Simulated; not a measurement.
PbSe (rock salt, space group No. 225), plane-wave PAW PBE, all energies at zero smearing, with the estimated change up to a 700 eV cutoff added, with one set of potentials and settings (totals compare only within such a set). Cell of 2 atoms (1 Pb, 1 Se): -17376.624 eV.

| element | reference phase | E (eV/atom) |
|---|---|---|
| Pb | Fm-3m, 1 atoms in the cell | -11906.4191 |
| Se | P3_121, 3 atoms in the cell | -5469.0798 |

Formation energy per atom, worked out: (-17376.624 − 1×(-11906.4191) − 1×(-5469.0798))/2 = -0.563 eV/atom (-54 kJ per mol of atoms), at 0 K, without zero-point energy or fitted corrections.

Measured, for comparison: ΔH_f (eV/atom) -0.52 [room temperature; 298 K; as given in Amanda Wang, Ryan Kingsbury, Matthew McDermott et al., Scientific Reports (2021), doi:10.1038/s41598-021-94550-5] against -0.56. The calculation is for a static lattice.

The PBE relaxation kept the symmetry of its start. The references are the lowest solids computed at this level, not always the standard phases. Spin–orbit coupling is left out wherever it is not named.

Potentials: the later of the program's two PAW sets.
